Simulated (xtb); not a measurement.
xtb input (GFN-FF):

```bash
xtb mol.xyz --gfnff --opt tight --chrg 0 --uhf 0
```
mol.xyz:
```
4

N      0.00224146    -0.00382052     0.11155442
H     -0.00202883     0.95117179    -0.22808750
H      0.80949996    -0.46442426    -0.29287493
H     -0.82316134    -0.46000387    -0.25991854
```

Output:

```
-----------------------------------------------------------
     |                   =====================                   |
     |                           x T B                           |
     |                   =====================                   |
     |                         S. Grimme                         |
     |          Mulliken Center for Theoretical Chemistry        |
     |                    University of Bonn                     |
      -----------------------------------------------------------

   xtb is free software: you can redistribute it and/or modify it under
   the terms of the GNU Lesser General Public License as published by
   the Free Software Foundation, either version 3 of the License, or
   (at your option) any later version.

   xtb is distributed in the hope that it will be useful,
   but WITHOUT ANY WARRANTY; without even the implied warranty of
   MERCHANTABILITY or FITNESS FOR A PARTICULAR PURPOSE.  See the
   GNU Lesser General Public License for more details.

   Cite this work as:
   * C. Bannwarth, E. Caldeweyher, S. Ehlert, A. Hansen, P. Pracht,
     J. Seibert, S. Spicher, S. Grimme, WIREs Comput. Mol. Sci., 2020, 11,
     e01493. DOI: 10.1002/wcms.1493

   for GFN2-xTB:
   * C. Bannwarth, S. Ehlert and S. Grimme., J. Chem. Theory Comput., 2019,
     15, 1652-1671. DOI: 10.1021/acs.jctc.8b01176
   for GFN1-xTB:
   * S. Grimme, C. Bannwarth, P. Shushkov, J. Chem. Theory Comput., 2017,
     13, 1989-2009. DOI: 10.1021/acs.jctc.7b00118
   for GFN0-xTB:
   * P. Pracht, E. Caldeweyher, S. Ehlert, S. Grimme, ChemRxiv, 2019, preprint.
     DOI: 10.26434/chemrxiv.8326202.v1
   for GFN-FF:
   * S. Spicher and S. Grimme, Angew. Chem. Int. Ed., 2020, 59, 15665-15673.
     DOI: 10.1002/anie.202004239

   for ALPB and GBSA implicit solvation:
   * S. Ehlert, M. Stahn, S. Spicher, S. Grimme, J. Chem. Theory Comput.,
     2021, 17, 4250-4261. DOI: 10.1021/acs.jctc.1c00471

   for ddCOSMO and CPCM-X implicit solvation:
   * M. Stahn, S. Ehlert, S. Grimme, J. Phys. Chem. A,
     2023, XX, XXXX-XXXX. DOI: 10.1021/acs.jpca.3c04382

   for DFT-D4:
   * E. Caldeweyher, C. Bannwarth and S. Grimme, J. Chem. Phys., 2017,
     147, 034112. DOI: 10.1063/1.4993215
   * E. Caldeweyher, S. Ehlert, A. Hansen, H. Neugebauer, S. Spicher,
     C. Bannwarth and S. Grimme, J. Chem. Phys., 2019, 150, 154122.
     DOI: 10.1063/1.5090222
   * E. Caldeweyher, J.-M. Mewes, S. Ehlert and S. Grimme, Phys. Chem. Chem. Phys.
     2020, 22, 8499-8512. DOI: 10.1039/D0CP00502A

   for sTDA-xTB:
   * S. Grimme and C. Bannwarth, J. Chem. Phys., 2016, 145, 054103.
     DOI: 10.1063/1.4959605

   in the mass-spec context:
   * V. Asgeirsson, C. Bauer and S. Grimme, Chem. Sci., 2017, 8, 4879.
[...]
   gradient norm :     0.0000739 Eh/α   predicted    -0.4257326E-07 (  -4.89%)
   displ. norm   :     0.0001313 α      lambda       -0.2012855E-08
   maximum displ.:     0.0001308 α      in ANC's #4, #1, #3, ...

   *** GEOMETRY OPTIMIZATION CONVERGED AFTER 6 ITERATIONS ***

------------------------------------------------------------------------
 total energy gain   :        -0.0002296 Eh       -0.1441 kcal/mol
 total RMSD          :         0.0141531 a0        0.0075 Å
 total power (kW/mol):        -0.1004823 (step) -475.9146 (real)
------------------------------------------------------------------------

 ANCopt (total)                0 d,  0 h,  0 min,  0.001 sec
 optimizer setup                ...        0 min,  0.000 sec (  7.011%)
 model hessian                  ...        0 min,  0.000 sec ( 12.541%)
 ANC generation                 ...        0 min,  0.000 sec (  7.287%)
 coordinate transformation      ...        0 min,  0.000 sec (  1.914%)
 single point calculation       ...        0 min,  0.000 sec ( 18.177%)
 optimization log               ...        0 min,  0.000 sec ( 14.193%)
 hessian update                 ...        0 min,  0.000 sec (  1.074%)
 rational function              ...        0 min,  0.000 sec ( 14.112%)

================
 final structure:
================
4
 xtb: 6.7.1 (edcfbbe)
N            0.00217522879774       -0.00338971562301        0.10230229456550
H           -0.00219484580858        0.94521718457790       -0.22516872818517
H            0.80417712933892       -0.46179482311597       -0.28957638259020
H           -0.81760626232809       -0.45710950583893       -0.25688373379013

 Bond Distances (Angstroems)
 ---------------------------
N1-H2=1.0035         N1-H3=1.0034         N1-H4=1.0035         H2-N1=1.0035         H3-N1=1.0034         H4-N1=1.0035
 N  H  Rav=1.0035 sigma=0.0000  Rmin=1.0034  Rmax=1.0035     3

 selected bond angles (degree)
 --------------------
H3-N1-H2=107.93                H4-N1-H2=107.88                H4-N1-H3=107.85

 selected dihedral angles (degree)
 ---------------------------------

           -------------------------------------------------
          |                Final Singlepoint                |
           -------------------------------------------------
         :::::::::::::::::::::::::::::::::::::::::::::::::::::
         ::                     SUMMARY                     ::
         :::::::::::::::::::::::::::::::::::::::::::::::::::::
         :: total energy              -0.513014201603 Eh    ::
         :: gradient norm              0.000073873483 Eh/a0 ::
         ::.................................................::
         :: bond energy               -0.515897440478 Eh    ::
         :: angle energy               0.000725533274 Eh    ::
         :: torsion energy             0.000037639960 Eh    ::
         :: repulsion energy           0.029077515043 Eh    ::
         :: electrostat energy        -0.026622419272 Eh    ::
         :: dispersion energy         -0.000335030130 Eh    ::
         :: HB energy                  0.000000000000 Eh    ::
         :: XB energy                  0.000000000000 Eh    ::
         :: bonded atm energy          0.000000000000 Eh    ::
         :: external energy            0.000000000000 Eh    ::
         :: add. restraining           0.000000000000 Eh    ::
         :: total charge               0.000000000000 e     ::
         :::::::::::::::::::::::::::::::::::::::::::::::::::::

           -------------------------------------------------
          |                Property Printout                |
           -------------------------------------------------

molecular dipole:
                 x           y           z       tot (Debye)
 q only:       -0.008       0.014      -0.404       1.027
           -------------------------------------------------
          |                Geometry Summary                 |
           -------------------------------------------------

      molecular mass/u    :       17.0305255
   center of mass at/Å    :        0.0008643      -0.0012306       0.0384699
  moments of inertia/u·Å² :        0.1647865E+01   0.1649500E+01   0.2653492E+01
rotational constants/cm⁻¹ :        0.1022998E+02   0.1021984E+02   0.6352998E+01

 * 3 selected distances

     #   Z          #   Z                                           value/Å
     1   7 N        2   1 H                                       1.0035495 (max)
     1   7 N        3   1 H                                       1.0034497 (min)
     1   7 N        4   1 H                                       1.0034531

 * 1 distinct bonds (by element types)

   Z      Z             #   av. dist./Å        max./Å        min./Å
   1 H    7 N           3     1.0034841     1.0035495     1.0034497

optimized geometry written to: xtbopt.xyz

           -------------------------------------------------
          | TOTAL ENERGY               -0.513014201603 Eh   |
          | GRADIENT NORM               0.000073873483 Eh/α |
           -------------------------------------------------
########################################################################
[WARNING] Runtime exception occurred
-1- gfnff_setup: Could not read topology file.
########################################################################

------------------------------------------------------------------------
------------------------------------------------------------------------
 total:
 SCF:
Note: The following floating-point exceptions are signalling: IEEE_UNDERFLOW_FLAG IEEE_DENORMAL
normal termination of xtb
 ANC optimizer:
```
